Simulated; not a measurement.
**CHAlS (singlet): correlated methods under varied settings at distance Al2–S3 = 1.833 Å**

Aim: run CHAlS (singlet) at one geometry under a spread of methods and options, and see what each costs and gives.

Computed with an electronic-structure code, Gaussian basis. Level: the settings change from run to run.

45 further runs of the same task are left out: 4 for a mislabelled method, 37 that didn't finish, 4 set aside as unsound or not needed.

**1. The system**

The geometry derives from a PBE0/def2-TZVP stationary point (not a proven minimum). One bond is set to the value named and the two fragments are kept rigid.

4 atoms, charge 0, spin multiplicity 1.

Atoms are counted from 1 here; the program's logs count them from 0.

Bond lengths: C1–Al2 1.949 Å, C1–H4 1.103 Å, Al2–S3 1.833 Å. Angles: Al2–C1–H4 115.3°, C1–Al2–S3 168.7°.

Coordinates:

```
C     0.0000   -0.3521    1.2674
Al    0.0000   -0.0623   -0.6595
S     0.0000   -0.1495   -2.4905
H    -0.0001    0.5639    1.8827
```

**2. CCSD/6-31G**

The input, in.yaml:

```yaml
crystal:
  periodic: [false, false, false]
  atoms:
    - {symbol: C, position_ang: [0.000001, -0.352063, 1.267358]}
    - {symbol: Al, position_ang: [0.000045, -0.062346, -0.659546]}
    - {symbol: S, position_ang: [0.000010, -0.149500, -2.490473]}
    - {symbol: H, position_ang: [-0.000056, 0.563909, 1.882661]}
basis:
  gaussian: {orbitals: 6-31G}
magnetization: {spin_polarized: true, initial_magnetization: 0}
hamiltonian: {xc: {name: r2SCAN}}
correlation: {method: ccsd, electrons: valence}
scf: {omitted_lower_state_checks: [cluster_reference]}
```

On the command line:

```bash
dft run in.yaml --threads 1 --pin off --events-out ev --progress --plain --max-ram 2393MiB
```

The program printed:

```text
Functional definition: r2SCAN
  name "r2SCAN"
  cite "Furness, Kaplan, Ning, Perdew & Sun, J. Phys. Chem. Lett. 11, 8208 (2020) doi:10.1021/acs.jpclett.0c02405"
  cite "Furness, Kaplan, Ning, Perdew & Sun, J. Phys. Chem. Lett. 11, 9248 (2020) doi:10.1021/acs.jpclett.0c03077"
  parent r2scan
  parameter k0 = 0.174
  parameter k1 = 0.065
  parameter a1 = 4.9479
  exchange = r2scan_x(k0 = k0, k1 = k1, a1 = a1)
  correlation = r2scan_c
these checks for a lower state are left out or cut short: cluster_reference
440 factors; integrals over basis functions are off by at most 2.8e-4 eV
mean field evaluation 1: about -18472.4449 eV, gradient 2.3e1 eV
mean field evaluation 2: about -18472.4423 eV, gradient 2.3e1 eV
mean field evaluation 4: about -18471.6770 eV, gradient 2.3e1 eV
mean field evaluation 8: about -18476.3610 eV, gradient 3.4e-1 eV
mean field evaluation 16: about -18476.3620 eV, gradient 5.3e-6 eV
mean field evaluation 32: about -18477.1215 eV, gradient 1.3e-1 eV
mean field evaluation 64: about -18463.5390 eV, gradient 2.8e1 eV
mean field evaluation 96: about -18476.9457 eV, gradient 1.1e0 eV
mean field -18477.12241819 eV, -679.0217246252 hartree, gradient 3.4e-6 eV, S^2 0.914275; 6 other end points of the search recorded, 0 dependent functions left out
11 core orbitals not correlated: weight in the atoms' cores, before any rotation towards them, 1.000 or more for the frozen orbitals, at most 0.000 for the correlated occupied ones
reference -18440.15773721 eV, -677.6632976547 hartree; 7, 7 occupied and 19, 19 virtual orbitals, 440 factors
second order -4.14381061 eV of doubles, -0.32516238 eV of singles
cycle   1  -4.37100853 eV  change    7.9e-2 eV  update   1.4e-1
cycle   2  -4.63695809 eV  change   -2.7e-1 eV  update   6.0e-2
cycle   3  -4.74780560 eV  change   -1.1e-1 eV  update   2.9e-2
cycle   4  -4.79120415 eV  change   -4.3e-2 eV  update   2.1e-2
cycle   5  -4.82543751 eV  change   -3.4e-2 eV  update   1.9e-2
cycle   6  -4.85898374 eV  change   -3.4e-2 eV  update   1.7e-2
cycle   7  -4.90964472 eV  change   -5.1e-2 eV  update   1.6e-2
cycle   8  -4.97762375 eV  change   -6.8e-2 eV  update   1.4e-2
cycle   9  -5.02334215 eV  change   -4.6e-2 eV  update   8.4e-3
cycle  10  -5.02993203 eV  change   -6.6e-3 eV  update   4.1e-3
cycle  11  -5.03590023 eV  change   -6.0e-3 eV  update   2.1e-3
cycle  12  -5.03710817 eV  change   -1.2e-3 eV  update   1.0e-3
cycle  13  -5.03821022 eV  change   -1.1e-3 eV  update   4.6e-4
cycle  14  -5.03846846 eV  change   -2.6e-4 eV  update   2.0e-4
cycle  15  -5.03856782 eV  change   -9.9e-5 eV  update   1.1e-4
cycle  16  -5.03856932 eV  change   -1.5e-6 eV  update   6.3e-5
cycle  17  -5.03850782 eV  change    6.1e-5 eV  update   3.1e-5
cycle  18  -5.03848431 eV  change    2.4e-5 eV  update   1.7e-5
cycle  19  -5.03848238 eV  change    1.9e-6 eV  update   9.8e-6
WARN: the results are in doubt because among natural orbitals full CI differs from the method by +0.963 eV
Total energy: -18445.19621960 eV, -677.8484584671 hartree
In doubt: among natural orbitals full CI differs from the method by +0.963 eV
Checks for a lower state left out: cluster_reference
```

Run time: 15 s. Hardware: 1 thread of Arm Neoverse V1, shared host.

From the report: ⟨S²⟩ of the determinant 0.914 (pure singlet: 0.00); correlation -5.0385 eV; T1 0.052; largest double amplitude 0.16. The determinant is far from a pure spin state, so its energy mixes those of several spin states (harmless only where they are near-degenerate, as at dissociation). The orbitals are Kohn-Sham ones, so correlation energy and T1 don't compare with those on Hartree-Fock orbitals. Mind the lines of doubt at the end of the log.

**3. BCCD on RHF/cc-pVDZ**

The input, in.yaml:

```yaml
crystal:
  periodic: [false, false, false]
  atoms:
    - {symbol: C, position_ang: [0.000001, -0.352063, 1.267358]}
    - {symbol: Al, position_ang: [0.000045, -0.062346, -0.659546]}
    - {symbol: S, position_ang: [0.000010, -0.149500, -2.490473]}
    - {symbol: H, position_ang: [-0.000056, 0.563909, 1.882661]}
basis:
  gaussian: {orbitals: cc-pVDZ}
magnetization: {spin_polarized: false}
correlation: {method: bccd, electrons: valence}
```

Launched as before.

The program printed:

```text
Functional definition: HF
  name "HF"
  cite "Fock, Z. Phys. 61, 126 (1930) doi:10.1007/BF01340294"
  parent pbe
  exchange = exact_x
  correlation = 0
551 factors; integrals over basis functions are off by at most 7.0e-4 eV
mean field evaluation 1: about -18440.7591 eV, gradient 2.1e1 eV
mean field evaluation 2: about -18440.7947 eV, gradient 2.1e1 eV
mean field evaluation 4: about -18442.7987 eV, gradient 2.2e0 eV
mean field evaluation 8: about -18442.8501 eV, gradient 1.6e-1 eV
mean field evaluation 16: about -18442.2588 eV, gradient 1.2e1 eV
mean field evaluation 32: about -18440.9382 eV, gradient 4.0e-2 eV
mean field -18442.85038631 eV, -677.7622506841 hartree, gradient 1.7e-6 eV, S^2 0.000000; 1 other end points of the search recorded, 0 dependent functions left out; unrestricted orbitals would lower it
determinant -18442.85038631 eV, -677.7622506841 hartree, with singles and doubles -18451.38409144 eV, -678.0758585631 hartree
determinant -18440.93828282 eV, -677.6919821768 hartree, with singles and doubles -18449.64124807 eV, -678.0118102505 hartree
11 core orbitals not correlated: weight in the atoms' cores, before any rotation towards them, 1.000 or more for the frozen orbitals, at most 0.000 for the correlated occupied ones
reference -18442.85038631 eV, -677.7622506841 hartree; 7, 7 occupied and 37, 37 virtual orbitals, 551 factors
second order -7.46330451 eV of doubles, -0.00000000 eV of singles
cycle   1  -8.51280742 eV  change    2.1e-2 eV  update   1.7e-2
cycle   2  -8.51677840 eV  change   -4.0e-3 eV  update   5.2e-3
cycle   3  -8.51696785 eV  change   -1.9e-4 eV  update   3.6e-3
cycle   4  -8.51594745 eV  change    1.0e-3 eV  update   2.1e-3
cycle   5  -8.51853960 eV  change   -2.6e-3 eV  update   1.4e-3
cycle   6  -8.51952298 eV  change   -9.8e-4 eV  update   5.7e-4
cycle   7  -8.51979516 eV  change   -2.7e-4 eV  update   2.2e-4
cycle   8  -8.51988148 eV  change   -8.6e-5 eV  update   1.1e-4
cycle   9  -8.51994593 eV  change   -6.4e-5 eV  update   8.3e-5
cycle  10  -8.51997716 eV  change   -3.1e-5 eV  update   4.8e-5
cycle  11  -8.51999892 eV  change   -2.2e-5 eV  update   2.6e-5
cycle  12  -8.52001016 eV  change   -1.1e-5 eV  update   1.2e-5
Total energy: -18451.37039648 eV, -678.0753552825 hartree
```

Run time: 1.7 s. Hardware: 1 thread of Arm Neoverse V1, shared host.

From the report: correlation -8.5200 eV; largest double amplitude 0.07.

**4. HF/cc-pVDZ**

Edit in.yaml of step 3 so:

```diff
@@ -10,2 +10,3 @@
 magnetization: {spin_polarized: false}
-correlation: {method: bccd, electrons: valence}
+hamiltonian: {xc: hf}
+output: {orbitals: {seedname: orbitals}}
```

Launched as before.

The program printed:

```text
Functional definition: HF
  name "HF"
  cite "Fock, Z. Phys. 61, 126 (1930) doi:10.1007/BF01340294"
  parent pbe
  exchange = exact_x
  correlation = 0
551 factors; integrals over basis functions are off by at most 7.0e-4 eV
mean field evaluation 1: about -18440.7591 eV, gradient 2.1e1 eV
mean field evaluation 2: about -18440.7947 eV, gradient 2.1e1 eV
mean field evaluation 4: about -18442.7987 eV, gradient 2.2e0 eV
mean field evaluation 8: about -18442.8501 eV, gradient 1.6e-1 eV
mean field -18442.85038631 eV, -677.7622506841 hartree, gradient 1.8e-5 eV, S^2 0.000000; 0 other end points of the search recorded, 0 dependent functions left out
reference -18442.85038631 eV, -677.7622506841 hartree; 18, 18 occupied and 37, 37 virtual orbitals, 551 factors
Total energy: -18442.85038631 eV, -677.7622506841 hartree
```

Wall time 0.45 s (1 thread of Arm Neoverse V1, shared host).

**5. CCSD on RHF/aug-cc-pVDZ**

Edit in.yaml of step 4 so:

```diff
@@ -8,5 +8,6 @@
 basis:
-  gaussian: {orbitals: cc-pVDZ}
+  gaussian: {orbitals: aug-cc-pVDZ}
 magnetization: {spin_polarized: false}
-hamiltonian: {xc: hf}
-output: {orbitals: {seedname: orbitals}}
+correlation: {method: ccsd, electrons: outside_noble_gas}
+accuracy: high
+scf: {lower_state_search: off}
```

Launched as before.

The program printed:

```text
Functional definition: HF
  name "HF"
  cite "Fock, Z. Phys. 61, 126 (1930) doi:10.1007/BF01340294"
  parent pbe
  exchange = exact_x
  correlation = 0
these checks for a lower state are left out or cut short: stability, starts, cluster_reference, orbital_swaps, neighbouring_geometries, increment
1582 factors; integrals over basis functions are off by at most 3.4e-9 eV
mean field evaluation 1: about -18441.0442 eV, gradient 2.1e1 eV
mean field evaluation 2: about -18441.0678 eV, gradient 2.1e1 eV
mean field evaluation 4: about -18442.9767 eV, gradient 2.4e0 eV
mean field evaluation 8: about -18443.0310 eV, gradient 1.8e-1 eV
mean field -18443.03142268 eV, -677.7689036477 hartree, gradient 1.7e-8 eV, S^2 0.000000; 0 other end points of the search recorded, 0 dependent functions left out
11 core orbitals not correlated: weight in the atoms' cores, before any rotation towards them, 1.000 or more for the frozen orbitals, at most 0.000 for the correlated occupied ones
reference -18443.03142268 eV, -677.7689036477 hartree; 7, 7 occupied and 68, 68 virtual orbitals, 1582 factors
second order -7.86752594 eV of doubles, -0.00000000 eV of singles
cycle   1  -8.53037832 eV  change   -6.6e-1 eV  update   9.3e-2
cycle   2  -8.80596239 eV  change   -2.8e-1 eV  update   3.7e-2
cycle   3  -8.91214329 eV  change   -1.1e-1 eV  update   2.9e-2
cycle   4  -8.92741771 eV  change   -1.5e-2 eV  update   1.4e-2
cycle   5  -8.92767483 eV  change   -2.6e-4 eV  update   1.0e-2
cycle   6  -8.93485575 eV  change   -7.2e-3 eV  update   5.3e-3
cycle   7  -8.93758789 eV  change   -2.7e-3 eV  update   2.2e-3
cycle   8  -8.93860663 eV  change   -1.0e-3 eV  update   1.1e-3
cycle   9  -8.93870261 eV  change   -9.6e-5 eV  update   5.6e-4
cycle  10  -8.93860607 eV  change    9.7e-5 eV  update   3.5e-4
cycle  11  -8.93851200 eV  change    9.4e-5 eV  update   2.2e-4
cycle  12  -8.93864667 eV  change   -1.3e-4 eV  update   1.3e-4
cycle  13  -8.93870924 eV  change   -6.3e-5 eV  update   6.8e-5
cycle  14  -8.93874987 eV  change   -4.1e-5 eV  update   3.0e-5
cycle  15  -8.93875145 eV  change   -1.6e-6 eV  update   1.7e-5
cycle  16  -8.93875468 eV  change   -3.2e-6 eV  update   7.9e-6
cycle  17  -8.93875486 eV  change   -1.8e-7 eV  update   3.4e-6
cycle  18  -8.93875744 eV  change   -2.6e-6 eV  update   1.9e-6
cycle  19  -8.93875822 eV  change   -7.9e-7 eV  update   8.7e-7
cycle  20  -8.93875844 eV  change   -2.2e-7 eV  update   3.7e-7
cycle  21  -8.93875847 eV  change   -2.8e-8 eV  update   1.9e-7
cycle  22  -8.93875841 eV  change    5.4e-8 eV  update   1.0e-7
cycle  23  -8.93875844 eV  change   -2.2e-8 eV  update   7.3e-8
cycle  24  -8.93875845 eV  change   -1.9e-8 eV  update   5.4e-8
cycle  25  -8.93875846 eV  change  -9.4e-10 eV  update   4.9e-8
cycle  26  -8.93875841 eV  change    4.2e-8 eV  update   1.4e-7
cycle  27  -8.93875842 eV  change   -1.8e-9 eV  update   6.2e-8
cycle  28  -8.93875841 eV  change    4.3e-9 eV  update   4.1e-8
cycle  29  -8.93875840 eV  change    1.3e-8 eV  update   3.4e-8
cycle  30  -8.93875839 eV  change    1.2e-8 eV  update   2.9e-8
cycle  31  -8.93875837 eV  change    1.4e-8 eV  update   2.4e-8
cycle  32  -8.93875837 eV  change    4.2e-9 eV  update   1.8e-8
cycle  33  -8.93875837 eV  change   -2.4e-9 eV  update   1.3e-8
cycle  34  -8.93875838 eV  change   -6.8e-9 eV  update   8.9e-9
cycle  35  -8.93875838 eV  change   -3.5e-9 eV  update   5.0e-9
cycle  36  -8.93875838 eV  change  -6.4e-11 eV  update   2.6e-9
cycle  37  -8.93875838 eV  change  -1.2e-10 eV  update   1.4e-9
Total energy: -18451.97018106 eV, -678.0973969593 hartree
Checks for a lower state left out: stability, starts, cluster_reference, orbital_swaps, neighbouring_geometries, increment
```

It took 9 s on 1 thread of Arm Neoverse V1, shared host; peak memory 0.42 GiB.

From the report: correlation -8.9388 eV; T1 0.026; largest double amplitude 0.08.

**6. CCSD on RHF/def2-SVP**

Edit in.yaml of step 5 so:

```diff
@@ -8,6 +8,4 @@
 basis:
-  gaussian: {orbitals: aug-cc-pVDZ}
+  gaussian: {orbitals: def2-SVP}
 magnetization: {spin_polarized: false}
 correlation: {method: ccsd, electrons: outside_noble_gas}
-accuracy: high
-scf: {lower_state_search: off}
```

The command is unchanged.

The program printed:

```text
Functional definition: HF
  name "HF"
  cite "Fock, Z. Phys. 61, 126 (1930) doi:10.1007/BF01340294"
  parent pbe
  exchange = exact_x
  correlation = 0
515 factors; integrals over basis functions are off by at most 7.8e-4 eV
mean field evaluation 1: about -18434.3686 eV, gradient 2.1e1 eV
mean field evaluation 2: about -18434.3757 eV, gradient 2.1e1 eV
mean field evaluation 4: about -18436.2915 eV, gradient 2.2e0 eV
mean field evaluation 8: about -18436.3359 eV, gradient 5.5e-4 eV
mean field evaluation 16: about -18436.3246 eV, gradient 1.5e-1 eV
mean field evaluation 32: about -18434.5582 eV, gradient 4.7e-4 eV
mean field -18436.33587657 eV, -677.5228468667 hartree, gradient 3.2e-6 eV, S^2 0.000000; 1 other end points of the search recorded, 0 dependent functions left out; unrestricted orbitals would lower it
determinant -18436.33587657 eV, -677.5228468667 hartree, with singles and doubles -18444.74113187 eV, -677.8317343016 hartree
determinant -18434.55818643 eV, -677.4575179588 hartree, with singles and doubles -18443.11823505 eV, -677.7720939434 hartree
11 core orbitals not correlated: weight in the atoms' cores, before any rotation towards them, 1.000 or more for the frozen orbitals, at most 0.000 for the correlated occupied ones
reference -18436.33587657 eV, -677.5228468667 hartree; 7, 7 occupied and 37, 37 virtual orbitals, 515 factors
second order -7.35474159 eV of doubles, -0.00000000 eV of singles
cycle   1  -8.40918569 eV  change   -3.9e-3 eV  update   5.6e-3
cycle   2  -8.41193431 eV  change   -2.7e-3 eV  update   4.4e-3
cycle   3  -8.41423601 eV  change   -2.3e-3 eV  update   3.1e-3
cycle   4  -8.41676793 eV  change   -2.5e-3 eV  update   1.3e-3
cycle   5  -8.41880574 eV  change   -2.0e-3 eV  update   6.5e-4
cycle   6  -8.41978501 eV  change   -9.8e-4 eV  update   2.6e-4
cycle   7  -8.41982313 eV  change   -3.8e-5 eV  update   2.0e-4
cycle   8  -8.41966487 eV  change    1.6e-4 eV  update   1.1e-4
cycle   9  -8.41962753 eV  change    3.7e-5 eV  update   4.9e-5
cycle  10  -8.41964985 eV  change   -2.2e-5 eV  update   1.8e-5
cycle  11  -8.41966617 eV  change   -1.6e-5 eV  update   9.0e-6
Total energy: -18444.75554274 eV, -677.8322638913 hartree
```

Run time: 1.2 s. Hardware: 1 thread of Arm Neoverse V1, shared host.

From the report: correlation -8.4197 eV; T1 0.026; largest double amplitude 0.09.

**7. CISD/cc-pVDZ**

Edit in.yaml of step 6 so:

```diff
@@ -8,4 +8,4 @@
 basis:
-  gaussian: {orbitals: def2-SVP}
-magnetization: {spin_polarized: false}
-correlation: {method: ccsd, electrons: outside_noble_gas}
+  gaussian: {orbitals: cc-pVDZ}
+correlation: {active_space: {ras: {orbitals: [7, 0, 37], electrons: 14, max_holes: 2, max_particles: 2}, fixed_orbitals: true}}
+scf: {lower_state_search: off}
```

Launched as before.

The program printed:

```text
Functional definition: HF
  name "HF"
  cite "Fock, Z. Phys. 61, 126 (1930) doi:10.1007/BF01340294"
  parent pbe
  exchange = exact_x
  correlation = 0
these checks for a lower state are left out or cut short: stability, starts, cluster_reference, orbital_swaps, neighbouring_geometries, increment
551 factors; integrals over basis functions are off by at most 7.0e-4 eV
mean field evaluation 1: about -18440.7591 eV, gradient 2.1e1 eV
mean field evaluation 2: about -18440.7947 eV, gradient 2.1e1 eV
mean field evaluation 4: about -18442.7987 eV, gradient 2.2e0 eV
mean field evaluation 8: about -18442.8501 eV, gradient 1.6e-1 eV
mean field -18442.85038631 eV, -677.7622506841 hartree, gradient 1.7e-6 eV, S^2 0.000000; 0 other end points of the search recorded, 0 dependent functions left out
reference -18442.85038631 eV, -677.7622506841 hartree; 18, 18 occupied and 37, 37 virtual orbitals, 551 factors
state -18450.42389042 eV, -678.0405718263 hartree
Total energy: -18450.42389042 eV, -678.0405718263 hartree
Checks for a lower state left out: stability, starts, cluster_reference, orbital_swaps, neighbouring_geometries, increment
```

Run time: 2.2 s. Hardware: 1 thread of Arm Neoverse V1, shared host.

From the report: 95,572 determinants.

**8. BCCD(T) on RHF/STO-3G**

Edit in.yaml of step 7 so:

```diff
@@ -8,4 +8,5 @@
 basis:
-  gaussian: {orbitals: cc-pVDZ}
-correlation: {active_space: {ras: {orbitals: [7, 0, 37], electrons: 14, max_holes: 2, max_particles: 2}, fixed_orbitals: true}}
-scf: {lower_state_search: off}
+  gaussian: {orbitals: STO-3G}
+magnetization: {spin_polarized: false}
+correlation: {method: bccd_t, electrons: all, diis_vectors: 12}
+output: {forces: true}
```

Same command.

The program printed:

```text
Functional definition: HF
  name "HF"
  cite "Fock, Z. Phys. 61, 126 (1930) doi:10.1007/BF01340294"
  parent pbe
  exchange = exact_x
  correlation = 0
266 factors; integrals over basis functions are off by at most 8.2e-5 eV
mean field evaluation 1: about -18227.0425 eV, gradient 2.6e1 eV
mean field evaluation 2: about -18227.0569 eV, gradient 2.6e1 eV
mean field evaluation 4: about -18230.8853 eV, gradient 2.4e0 eV
mean field evaluation 8: about -18230.9357 eV, gradient 3.7e-2 eV
mean field evaluation 16: about -18230.9192 eV, gradient 5.1e-1 eV
mean field evaluation 32: about -18228.2386 eV, gradient 5.7e-2 eV
mean field evaluation 64: about -18210.7052 eV, gradient 2.0e1 eV
mean field -18230.93573180 eV, -669.9745307717 hartree, gradient 1.2e-6 eV, S^2 0.000000; 2 other end points of the search recorded, 0 dependent functions left out; unrestricted orbitals would lower it
determinant -18230.93573180 eV, -669.9745307717 hartree, with singles and doubles -18234.58769560 eV, -670.1087379658 hartree
determinant -18228.23866104 eV, -669.8754152492 hartree, with singles and doubles -18231.70580015 eV, -670.0028302615 hartree
unrestricted determinant -18231.99200417 eV, -670.0133480653 hartree, S^2 0.8903
reference -18230.93573180 eV, -669.9745307717 hartree; 18, 18 occupied and 6, 6 virtual orbitals, 266 factors
second order -2.88564350 eV of doubles, -0.00000000 eV of singles
cycle   1  -3.58988148 eV  change    6.2e-2 eV  update   4.2e-2
cycle   2  -3.59102377 eV  change   -1.1e-3 eV  update   7.9e-3
cycle   3  -3.58833770 eV  change    2.7e-3 eV  update   4.9e-3
cycle   4  -3.58978617 eV  change   -1.4e-3 eV  update   3.4e-3
cycle   5  -3.58970379 eV  change    8.2e-5 eV  update   2.5e-3
cycle   6  -3.59418771 eV  change   -4.5e-3 eV  update   1.2e-3
cycle   7  -3.59502015 eV  change   -8.3e-4 eV  update   6.0e-4
cycle   8  -3.59566455 eV  change   -6.4e-4 eV  update   3.3e-4
cycle   9  -3.59603147 eV  change   -3.7e-4 eV  update   1.9e-4
cycle  10  -3.59598356 eV  change    4.8e-5 eV  update   1.2e-4
cycle  11  -3.59607243 eV  change   -8.9e-5 eV  update   8.2e-5
cycle  12  -3.59610068 eV  change   -2.8e-5 eV  update   4.1e-5
cycle  13  -3.59614158 eV  change   -4.1e-5 eV  update   1.6e-5
cycle  14  -3.59615391 eV  change   -1.2e-5 eV  update   5.0e-6
cycle  15  -3.59615425 eV  change   -3.4e-7 eV  update   1.6e-6
cycle  16  -3.59615436 eV  change   -1.1e-7 eV  update   6.8e-7
perturbative correction -0.31202270 eV, -0.0114666228 hartree
the calculation of the forces begins
Total energy: -18234.84390886 eV, -670.1181536296 hartree
Atom 0 at     0.000001    -0.352063     1.267358 Å, force     0.000123    -1.994141    -0.915094 eV/Å
Atom 1 at     0.000045    -0.062346    -0.659546 Å, force     0.000011     0.541998     5.327558 eV/Å
Atom 2 at     0.000010    -0.149500    -2.490473 Å, force    -0.000062    -0.248681    -4.814692 eV/Å
Atom 3 at    -0.000056     0.563909     1.882661 Å, force    -0.000072     1.700824     0.402228 eV/Å
Dipole moment:     0.000015     0.266315     0.270703 e Å
```

It took 1.5 s on 1 thread of Arm Neoverse V1, shared host.

From the report: correlation -3.9082 eV; largest double amplitude 0.08.

(Part 1 of 2 ends here.)
